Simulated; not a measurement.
# H2O (triplet): trial inputs and their diagnosis at distance H1–H2 along a hydrogen transfer = 0.960 Å

2 inputs are run for H2O (triplet) as typed; the log has to tell whether the result can be used and what must change.

Program: an electronic-structure code, Gaussian basis. Level of theory: the settings change from run to run. These are calculated values, not measurements.

## 1. The geometry

The geometry derives from fragments relaxed apart (PBE0/def2-TZVP) and kept rigid, so it is no stationary point. A hydrogen atom is moved between rigid fragments.

3 atoms, charge 0, spin multiplicity 3.

Atoms are counted from 1 here; the program's logs count them from 0.

No contacts short enough for the rule that draws bonds.

## 2. Input 1

The input, in.yaml:

```yaml
crystal:
  periodic: [false, false, false]
  atoms:
    - {symbol: H, position_ang: [0.000000, 0.000000, -1.065333]}
    - {symbol: H, position_ang: [0.000000, 0.000000, -0.105333]}
    - {symbol: O, position_ang: [0.000000, 0.000000, 1.170667]}
basis:
  gaussian: {orbitals: cc-pVTZ}
magnetization: {spin_polarized: false, initial_magnetization: 2}
correlation: {method: sc_nevpt2, electrons: outside_noble_gas, active_space: {window: {electrons: 4, orbitals: 4}, places: [1, 2]}}
```

Started as:

```console
$ dft run in.yaml --threads 1 --pin off --events-out ev --progress --plain --max-ram 2393MiB
```

The log of the run:

```text
Error: invalid value for `correlation.active_space`: name one of window, places and ras
```

Run time: 0.03 s. Hardware: 1 thread of Arm Neoverse V1, shared host.

**Diagnosis.** The run was refused. The active space is defined twice. To mend it, keep one definition.

## 3. Input 2

The input, in.yaml:

```yaml
crystal:
  periodic: [false, false, false]
  atoms:
    - {symbol: H, position_ang: [0.000000, 0.000000, -1.065333]}
    - {symbol: H, position_ang: [0.000000, 0.000000, -0.105333]}
    - {symbol: O, position_ang: [0.000000, 0.000000, 1.170667]}
basis:
  gaussian: {orbitals: 6-31G}
magnetization: {spin_polarized: false, initial_magnetization: 2}
correlation: {method: sc_nevpt2, electrons: all, active_space: {window: {electrons: 4, orbitals: 4}, states: [{multiplicity: 3, irrep: T2g, weights: [1]}]}}
```

Launched as before.

The log of the run:

```text
Functional definition: HF
  name "HF"
  cite "Fock, Z. Phys. 61, 126 (1930) doi:10.1007/BF01340294"
  parent pbe
  exchange = exact_x
  correlation = 0
210 factors; integrals over basis functions are off by at most 2.2e-8 eV
mean field evaluation 1: about -2062.6440 eV, gradient 9.5e0 eV
mean field evaluation 2: about -2062.6455 eV, gradient 9.5e0 eV
mean field evaluation 4: about -2063.3438 eV, gradient 1.8e0 eV
mean field evaluation 8: about -2063.5641 eV, gradient 5.2e-1 eV
mean field evaluation 16: about -2063.5720 eV, gradient 2.1e-6 eV
mean field evaluation 32: about -2063.0443 eV, gradient 1.2e-6 eV
mean field evaluation 64: about -2063.0443 eV, gradient 1.1e-6 eV
mean field -2063.57198978 eV, -75.8348718849 hartree, gradient 2.1e-6 eV, S^2 2.000000; 9 other end points of the search recorded, 0 dependent functions left out
reference -2063.57198978 eV, -75.8348718849 hartree; 6, 4 occupied and 7, 9 virtual orbitals, 210 factors
Error: the irrep T2g is not accepted for these orbitals, which take A1, B1, B2, A2, or 1 to 4
```

Wall time 0.09 s (1 thread of Arm Neoverse V1, shared host).

What is wrong: The run stopped with an error. The symmetry label isn't in the molecule's group. Cure: name an irrep that the log lists.

## 4. Summary

```csv
input,level,ended,cause,time
1,"NEVPT2(4,4)/cc-pVTZ",refused,the active space is defined twice,0.03 s
2,"NEVPT2(4,4)/6-31G",stopped by an error,the symmetry label isn't in the molecule's group,0.09 s
```

1 refused, 1 stopped by an error.
